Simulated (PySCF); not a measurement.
## formyl fluoride: ΔSCF against reference XPS values

Measured values to reproduce (core binding energies): C 1s of C2 297.10 eV [2]; O 1s of O1 540.10 eV [2]; F 1s of F3 694.70 eV [2]. Sources and the comparison follow the method.

Formyl fluoride, CHFO.
Atom-mapped SMILES: `[O:1]=[CH:2][F:3]`

Computed with PySCF 2.14.0, delta-SCF UKS SCAN, pcX-2 on the ionised atom, pcseg-1 elsewhere, spin-free X2C. Each binding energy is the total energy of the core-ionised species, with the hole localised on one atom, minus that of the ground state; both are solved self-consistently, so orbital relaxation is included.

```json
{"atom": "C2", "environment": "acyl halide carbon", "level": "C 1s", "this calculation (eV)": "296.98", "reference (eV)": "297.03", "difference (eV)": "-0.05", "source": "[1]"}
{"atom": "C2", "environment": "acyl halide carbon", "level": "C 1s", "this calculation (eV)": "296.98", "reference (eV)": "297.10", "difference (eV)": "-0.12", "source": "[2]"}
{"atom": "C2", "environment": "acyl halide carbon", "level": "C 1s", "this calculation (eV)": "296.98", "reference (eV)": "298.24", "difference (eV)": "-1.26", "source": "[3]"}
{"atom": "O1", "environment": "carbonyl oxygen", "level": "O 1s", "this calculation (eV)": "540.00", "reference (eV)": "540.10", "difference (eV)": "-0.10", "source": "[1]"}
{"atom": "O1", "environment": "carbonyl oxygen", "level": "O 1s", "this calculation (eV)": "540.00", "reference (eV)": "540.10", "difference (eV)": "-0.10", "source": "[2]"}
{"atom": "O1", "environment": "carbonyl oxygen", "level": "O 1s", "this calculation (eV)": "540.00", "reference (eV)": "542.05", "difference (eV)": "-2.05", "source": "[3]"}
{"atom": "F3", "environment": "acyl fluorine", "level": "F 1s", "this calculation (eV)": "694.15", "reference (eV)": "693.94", "difference (eV)": "+0.21", "source": "[1]"}
{"atom": "F3", "environment": "acyl fluorine", "level": "F 1s", "this calculation (eV)": "694.15", "reference (eV)": "694.70", "difference (eV)": "-0.55", "source": "[2]"}
{"atom": "F3", "environment": "acyl fluorine", "level": "F 1s", "this calculation (eV)": "694.15", "reference (eV)": "696.17", "difference (eV)": "-2.02", "source": "[3]"}
```

[1] computed, CVS-FCI/ACVTZ, gas; Reference energies for non-relativistic core ionization potentials, arXiv:2604.05920 Note: vertical, non-relativistic; basis ACVTZ (aug-cc-pCVXZ family as the paper defines it).
[2] measured, gas; Reference energies for non-relativistic core ionization potentials, arXiv:2604.05920
[3] computed, CVS-FCI/ACVDZ, gas; Reference energies for non-relativistic core ionization potentials, arXiv:2604.05920 Note: vertical, non-relativistic; basis ACVDZ (aug-cc-pCVXZ family as the paper defines it).

Task: How well does this level of theory reproduce the measurements here?

Result: Over the 3 different measured values (3 distinct lines) the mean signed difference is -0.26 eV, the mean unsigned one 0.26 eV and the largest 0.55 eV; the computed references in the table aren't counted. The calculation is vertical and has no vibrational structure, and measured positions depend on the energy calibration.

Isolated species at its GFN2-xTB geometry, gas phase.

Time and hardware: the PySCF run behind this (4 atoms in its input) took 2.6 s of wall time on one thread (processor not recorded).
